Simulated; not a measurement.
# SiH₅ (doublet): one geometry, many settings at distance Si1–H5 along a hydrogen transfer = 1.699 Å

Aim: run SiH₅ (doublet) at one geometry under a spread of methods and options, and see what each costs and gives.

Program: an electronic-structure code, Gaussian basis. Level of theory: the settings change from run to run. These are calculated values, not measurements.

11 further runs of the same task are left out: 1 for a mislabelled method, 8 that didn't finish, 2 set aside as unsound or not needed.

### 1 What is computed

The geometry derives from fragments relaxed apart (PBE0/def2-TZVP) and kept rigid, so it is no stationary point. A hydrogen atom is moved between rigid fragments.

6 atoms, charge 0, spin multiplicity 2.

Atoms are counted from 1 here; the program's logs count them from 0.

Bond lengths: Si1–H2 1.485 Å, Si1–H3 1.485 Å, Si1–H4 1.485 Å, Si1–H5 1.699 Å, H5–H6 0.831 Å. Angles: H2–Si1–H3 109.5°, H2–Si1–H4 109.5°, H2–Si1–H5 109.5°, H3–Si1–H4 109.5°, H3–Si1–H5 109.5°, H4–Si1–H5 109.5°, Si1–H5–H6 180.0°.

### 2 MRCISD+Q(7,5)/6-31G*

in.yaml reads:

```yaml
crystal:
  periodic: [false, false, false]
  atoms:
    - {symbol: Si, position_ang: [-0.083507, 0.000000, 0.000000]}
    - {symbol: H, position_ang: [-0.578378, 1.399708, 0.000000]}
    - {symbol: H, position_ang: [-0.578378, -0.699854, 1.212183]}
    - {symbol: H, position_ang: [-0.578379, -0.699854, -1.212183]}
    - {symbol: H, position_ang: [1.615493, 0.000000, 0.000000]}
    - {symbol: H, position_ang: [2.446493, 0.000000, 0.000000]}
basis:
  gaussian: {orbitals: "6-31G*", point_charges: [{charge: -0.50, position_ang: [5.246, 0.446, 0.105]}]}
magnetization: {spin_polarized: false, initial_magnetization: 1}
correlation: {method: fic_mrcisd_q, electrons: outside_noble_gas, active_space: {window: {electrons: 7, orbitals: 5}}}
```

Command:

```
> dft run in.yaml --threads 1 --pin off --events-out ev --progress --plain --max-ram 2393MiB
```

Standard output:

```text
Functional definition: HF
  name "HF"
  cite "Fock, Z. Phys. 61, 126 (1930) doi:10.1007/BF01340294"
  parent pbe
[...]
325 factors; integrals over basis functions are off by at most 7.7e-4 eV
[...]
mean field -7937.22688882 eV, -291.6877081186 hartree, gradient 1.2e-6 eV, S^2 0.750000; 0 other end points of the search recorded, 0 dependent functions left out
reference -7937.22688882 eV, -291.6877081186 hartree; 10, 9 occupied and 19, 20 virtual orbitals, 325 factors
state -7937.84251466 eV, -291.7103319507 hartree
contracted CI cycle   1: correlation 0.00000000 eV, 0.0000000000 hartree, residual 1.18e1 eV
contracted CI cycle   2: correlation -2.56000611 eV, -0.0940784894 hartree, residual 2.28e0 eV
contracted CI cycle   3: correlation -2.67541096 eV, -0.0983195395 hartree, residual 6.38e-1 eV
contracted CI cycle   4: correlation -2.68412121 eV, -0.0986396352 hartree, residual 1.63e-1 eV
contracted CI cycle   5: correlation -2.68466696 eV, -0.0986596910 hartree, residual 4.77e-2 eV
contracted CI cycle   6: correlation -2.68471130 eV, -0.0986613204 hartree, residual 1.38e-2 eV
contracted CI cycle   7: correlation -2.68471483 eV, -0.0986614504 hartree, residual 4.33e-3 eV
contracted CI cycle   8: correlation -2.68471517 eV, -0.0986614626 hartree, residual 1.50e-3 eV
contracted CI cycle   9: correlation -2.68471520 eV, -0.0986614639 hartree, residual 5.09e-4 eV
state -7937.84251466 eV, -291.7103319507 hartree; corrected -7940.69448893 eV, -291.8151400722 hartree
state -7937.61443806 eV, -291.7019502902 hartree
contracted CI cycle   1: correlation 0.00000000 eV, 0.0000000000 hartree, residual 1.22e1 eV
contracted CI cycle   2: correlation -2.75961785 eV, -0.1014140854 hartree, residual 2.37e0 eV
contracted CI cycle   3: correlation -2.88149151 eV, -0.1058928598 hartree, residual 6.21e-1 eV
contracted CI cycle   4: correlation -2.88925983 eV, -0.1061783404 hartree, residual 1.63e-1 eV
contracted CI cycle   5: correlation -2.88978549 eV, -0.1061976580 hartree, residual 4.94e-2 eV
contracted CI cycle   6: correlation -2.88983436 eV, -0.1061994538 hartree, residual 1.58e-2 eV
contracted CI cycle   7: correlation -2.88983915 eV, -0.1061996300 hartree, residual 5.02e-3 eV
contracted CI cycle   8: correlation -2.88983959 eV, -0.1061996460 hartree, residual 1.64e-3 eV
contracted CI cycle   9: correlation -2.88983963 eV, -0.1061996476 hartree, residual 4.64e-4 eV
state -7937.61443806 eV, -291.7019502902 hartree; corrected -7940.69976122 eV, -291.8153338252 hartree
state -7937.61443806 eV, -291.7019502902 hartree; corrected -7940.69976122 eV, -291.8153338252 hartree
the orbitals are reached from a further start. From the first start the search ends at -7937.84251198 eV, -291.7103318525 hartree
WARN: the results are in doubt because another end's mean lies 0.228 eV lower, and its corrected mean 0.005 eV higher
Total energy: -7940.69976122 eV, -291.8153338252 hartree
In doubt: another end's mean lies 0.228 eV lower, and its corrected mean 0.005 eV higher
```

Wall time 1.5 s (1 thread of Arm Neoverse N1, shared host).

From the report: 50 determinants; active occupations 2.00, 2.00, 1.98, 1.00, 0.02. The program marks this result as in doubt; its last lines say why.

### 3 MP2 on UHF/6-31G

Changes to in.yaml since step 2:

```diff
@@ -10,4 +10,4 @@
 basis:
-  gaussian: {orbitals: "6-31G*", point_charges: [{charge: -0.50, position_ang: [5.246, 0.446, 0.105]}]}
-magnetization: {spin_polarized: false, initial_magnetization: 1}
-correlation: {method: fic_mrcisd_q, electrons: outside_noble_gas, active_space: {window: {electrons: 7, orbitals: 5}}}
+  gaussian: {orbitals: 6-31G}
+magnetization: {spin_polarized: true, initial_magnetization: 1}
+correlation: {method: mp2, electrons: valence}
```

Same command.

Standard output:

```text
Functional definition: HF
  name "HF"
  cite "Fock, Z. Phys. 61, 126 (1930) doi:10.1007/BF01340294"
  parent pbe
  exchange = exact_x
  correlation = 0
300 factors; integrals over basis functions are off by at most 7.6e-4 eV
mean field evaluation 1: about -7935.7150 eV, gradient 6.6e0 eV
mean field evaluation 2: about -7935.7177 eV, gradient 6.6e0 eV
mean field evaluation 4: about -7936.2673 eV, gradient 8.0e-1 eV
mean field evaluation 8: about -7936.2819 eV, gradient 4.1e-3 eV
mean field -7936.28191035 eV, -291.6529808002 hartree, gradient 5.1e-6 eV, S^2 0.773390; 0 other end points of the search recorded, 0 dependent functions left out
5 core orbitals not correlated: weight in the atoms' cores, before any rotation towards them, 1.000 or more for the frozen orbitals, at most 0.000 for the correlated occupied ones
reference -7936.28191035 eV, -291.6529808002 hartree; 5, 4 occupied and 13, 14 virtual orbitals, 300 factors
second order -1.82161254 eV of doubles, -0.00000000 eV of singles
Total energy: -7938.10352288 eV, -291.7199238261 hartree
```

It took 0.21 s on 1 thread of Arm Neoverse N1, shared host.

From the report: ⟨S²⟩ of the determinant 0.773 (pure doublet: 0.75).

### 4 CCSD on UHF/def2-SVPD

Changes to in.yaml since step 3:

```diff
@@ -10,4 +10,6 @@
 basis:
-  gaussian: {orbitals: 6-31G}
+  gaussian: {orbitals: def2-SVPD}
 magnetization: {spin_polarized: true, initial_magnetization: 1}
-correlation: {method: mp2, electrons: valence}
+correlation: {method: ccsd, electrons: outside_noble_gas}
+accuracy: high
+output: {forces: true}
```

The command is unchanged.

Standard output, cut to the lines that bear on the results:

```text
Functional definition: HF
  name "HF"
  cite "Fock, Z. Phys. 61, 126 (1930) doi:10.1007/BF01340294"
  parent pbe
[...]
1226 factors; integrals over basis functions are off by at most 3.8e-9 eV
[...]
mean field -7935.60583718 eV, -291.6281355695 hartree, gradient 2.9e-8 eV, S^2 0.771037; 0 other end points of the search recorded, 0 dependent functions left out
5 core orbitals not correlated: weight in the atoms' cores, before any rotation towards them, 1.000 or more for the frozen orbitals, at most 0.000 for the correlated occupied ones
reference -7935.60583718 eV, -291.6281355695 hartree; 5, 4 occupied and 54, 55 virtual orbitals, 1226 factors
second order -3.64144422 eV of doubles, -0.00000000 eV of singles
cycle   1  -4.33834776 eV  change   -7.0e-1 eV  update   6.2e-2
[...]
cycle  21  -4.61858464 eV  change   5.3e-10 eV  update   1.0e-9
[...]
Total energy: -7940.22442182 eV, -291.7978654245 hartree
Atom 0 at    -0.083507     0.000000     0.000000 Å, force    -1.690804    -0.000007     0.000000 eV/Å
Atom 1 at    -0.578378     1.399708     0.000000 Å, force     0.034099     0.088146    -0.000000 eV/Å
Atom 2 at    -0.578378    -0.699854     1.212183 Å, force     0.034102    -0.044069     0.076330 eV/Å
Atom 3 at    -0.578379    -0.699854    -1.212183 Å, force     0.034102    -0.044069    -0.076330 eV/Å
Atom 4 at     1.615493     0.000000     0.000000 Å, force     0.354303    -0.000000    -0.000000 eV/Å
Atom 5 at     2.446493     0.000000     0.000000 Å, force     1.234198     0.000000    -0.000000 eV/Å
Dipole moment:     0.021294     0.000000    -0.000000 e Å
```

Run time: 31 s. Hardware: 1 thread of Arm Neoverse N1, shared host; peak memory 0.46 GiB.

From the report: ⟨S²⟩ of the determinant 0.771 (pure doublet: 0.75); correlation -4.6186 eV; T1 0.016; largest double amplitude 0.03.

### 5 All runs side by side

Where basis and cores are those of an earlier FCI/6-31G run (-7938.8823 eV), and the state is the same kind, the miss against it is given. † marks a result that the program doubts.

```tsv
level	correlated	functions	energy (eV)	from FCI (meV)	time
MRCISD+Q(7,5)/6-31G* (beside a point charge) †	outside noble gas	29	-7940.6998		1.5 s
MP2 on UHF/6-31G	valence	23	-7938.1035	778.7	0.21 s
CCSD on UHF/def2-SVPD	outside noble gas	64	-7940.2244		31 s
```

### 6 Summary of results

| quantity | value |
| --- | --- |
| runs | 3 |
| quickest | MP2 on UHF/6-31G, 0.21 s |
| slowest | CCSD on UHF/def2-SVPD, 31 s |

What this shows: Total energies in different bases, with other cores or another treatment of relativity can't be set against each other. CCSD on UHF/def2-SVPD took 148 times as long as MP2 on UHF/6-31G; the jobs differ in more than the method.
